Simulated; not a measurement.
**CN2O2: geometry and frequencies at several levels**

Wanted for CN2O2: geometry and frequencies at several levels.

Program: an electronic-structure code. Level of theory: the levels named in each step. These are calculated values, not measurements.

### Step 1. The starting structure

Bond lengths: N1–N2 1.098 Å, O3–C4 1.144 Å, C4–O5 1.143 Å. Angles: O3–C4–O5 179.6°.

Coordinates:

```xyz
5

N     1.5204   -0.6247   -0.2954
N     2.2184   -1.1539   -0.9577
O    -1.5278   -0.2099   -0.3706
C    -1.1872    0.5651    0.3990
O    -0.8540    1.3427    1.1681
```

### Step 2. A rough first relaxation, PBE-D4/def2-SVP

Input file input.yaml:

```yaml
crystal:
  periodic: [false, false, false]
  atoms:
    - { symbol: "N", position_ang: [1.52041, -0.62467, -0.29543] }
    - { symbol: "N", position_ang: [2.21836, -1.15393, -0.95767] }
    - { symbol: O, position_ang: [-1.5278, -0.20988, -0.37063] }
    - { symbol: C, position_ang: [-1.18724, 0.5651, 0.39904] }
    - { symbol: O, position_ang: [-0.85405, 1.34274, 1.16809] }
basis:
  gaussian: { orbitals: def2-SVP }
hamiltonian:
  xc: pbe
  dispersion: d4
relax:
  f_tol: 0.03
  max_steps: 200
```

Started as:

```console
$ dft run input.yaml --threads 2 --pin off --max-ram 5120MiB --backend cpu --events-out ev --progress --plain --runs-dir out
```

Further steps of the session: Relaxation, HF/STO-3G; Frequencies, HF/STO-3G; Relaxation, HF/6-31G*; Frequencies, HF/6-31G*; Relaxation, LDA/def2-SVP; Frequencies, LDA/def2-SVP; Relaxation, PBE-D4/def2-SVP; Frequencies, PBE-D4/def2-SVP.

Before running it: what results should come out? Wanted: N1–N2 at PBE-D4/def2-SVP; O3–C4 at PBE-D4/def2-SVP; C4–O5 at PBE-D4/def2-SVP; frequencies at PBE-D4/def2-SVP.

**Answer**, as computed:

| quantity | value |
| --- | --- |
| N1–N2 at PBE-D4/def2-SVP | 1.111 Å |
| O3–C4 at PBE-D4/def2-SVP | 1.174 Å |
| C4–O5 at PBE-D4/def2-SVP | 1.174 Å |
| frequencies at PBE-D4/def2-SVP | 23 to 2421 cm⁻¹ |

In words: The N–N distance spreads over 0.056 Å, from HF/6-31G* (shortest) to HF/STO-3G. The geometry at PBE-D4/def2-SVP gives a rotational constant B of 0.072108 cm⁻¹ for the commonest isotopes; measured is 0.0687903 cm⁻¹ (“Spectra of CO2-N2 dimer in the 4.2 micron region: symmetry breaking of the intramolecular CO2 bend, the intermolecular bend and higher K-values for the fundamental”, 2020, arxiv:2006.14478), a miss of +4.8 %. Ground-state constants hold zero-point motion. The misses by level: HF/STO-3G -0.2 % (12 s); HF/6-31G* -9.9 % (48 s); LDA/def2-SVP +23.6 % (9.4 s); PBE-D4/def2-SVP +4.8 % (14 s). No mode is imaginary, so the geometry is a minimum.

**Sources of the measured values.**

From “Spectra of CO2-N2 dimer in the 4.2 micron region: symmetry breaking of the intramolecular CO2 bend, the intermolecular bend and higher K-values for the fundamental”, 2020, arxiv:2006.14478, for the gas of CN2O2: rotational constant 0.0687903 ± 0.0000023 cm⁻¹.

Timing: 9 timed runs behind this (inputs of 5 atoms) took 5.5 to 36 s of wall time each (median 10 s), on 2 threads of AMD EPYC 7R43 (Zen 3) or Arm Neoverse N1. For example: LDA/def2-SVP relaxation, 7.2 s; LDA/def2-SVP vibrational analysis, 10 s; PBE-D4/def2-SVP relaxation, 13 s; PBE-D4/def2-SVP vibrational analysis, 18 s. This isn't a like-for-like benchmark. The hosts were shared, and the program was a development build.
